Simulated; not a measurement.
# AlO₂ (quartet): trial inputs and their diagnosis at a displaced geometry (v2)

2 inputs are run for AlO₂ (quartet) as typed; the log has to tell whether the result can be used and what must change.

Computed with an electronic-structure code, Gaussian basis. Level: the settings change from run to run.

38 further runs of the same task are left out: 17 for a known fault of the program, 11 that didn't finish, 10 set aside as unsound or not needed.

### 1 What is computed

The geometry is a PBE0/def2-TZVP stationary point (not a proven minimum) with its atoms shifted at random (size 0.100 Å).

3 atoms, charge 0, spin multiplicity 4.

Atoms are counted from 1 here; the program's logs count them from 0.

Bond lengths: O1–Al2 1.778 Å, Al2–O3 1.792 Å. Angles: O1–Al2–O3 172.1°.

Geometry (Å):

```tsv
atom	x (Å)	y (Å)	z (Å)
O1	0.0844	0.0052	1.7768
Al2	-0.0805	0.0136	0.0066
O3	-0.0039	-0.0188	-1.7834
```

### 2 Input 1

in.yaml

```yaml
crystal:
  periodic: [false, false, false]
  atoms:
    - {symbol: O, position_ang: [0.084376, 0.005225, 1.776798]}
    - {symbol: Al, position_ang: [-0.080498, 0.013599, 0.006591]}
    - {symbol: O, position_ang: [-0.003878, -0.018825, -1.783389]}
basis:
  gaussian: {orbitals: 6-31G, point_charges: [{charge: 1.00, position_ang: [3.801, -0.999, -0.996]}]}
magnetization: {spin_polarized: false, initial_magnetization: 3}
correlation: {method: fic_mrcisd_q, electrons: outside_noble_gas}
scf: {lower_state_search: off}
```

On the command line:

```
$ dft run in.yaml --threads 1 --pin off --events-out ev --progress --plain --max-ram 2393MiB
```

The log of the run:

```text
Error: this correlation method needs an active space: name one as the reference
```

Wall time 0.03 s (1 thread of Arm Neoverse V1, shared host).

What is wrong: The run was refused. This method needs an active space and has none. To mend it, add an active_space block.

### 3 Input 2

in.yaml

```yaml
crystal:
  periodic: [false, false, false]
  atoms:
    - {symbol: O, position_ang: [0.084376, 0.005225, 1.776798]}
    - {symbol: Al, position_ang: [-0.080498, 0.013599, 0.006591]}
    - {symbol: O, position_ang: [-0.003878, -0.018825, -1.783389]}
basis:
  gaussian: {orbitals: cc-pVDZ, fitting: {mean_field: def2-universal-jkfit}}
magnetization: {spin_polarized: false, initial_magnetization: 3}
correlation: {method: mp2, frozen_orbitals: {O: 20}}
accuracy: high
output: {forces: true}
```

Same command.

The log of the run:

```text
Functional definition: HF
  name "HF"
  cite "Fock, Z. Phys. 61, 126 (1930) doi:10.1007/BF01340294"
  parent pbe
  exchange = exact_x
  correlation = 0
Error: "frozen_orbitals" has no count for Al
```

Wall time 0.03 s (1 thread of Arm Neoverse V1, shared host).

**Diagnosis.** The run was refused. The frozen-orbital counts are incomplete or too large. Fix: leave frozen_orbitals out, or give each element a count that its core has.

### 4 Summary

```tsv
input	level	ended	cause	time
1	'fic_mrcisd_q'/6-31G	refused	this method needs an active space and has none	0.03 s
2	MP2 on ROHF/cc-pVDZ	refused	the frozen-orbital counts are incomplete or too large	0.03 s
```

2 refused.
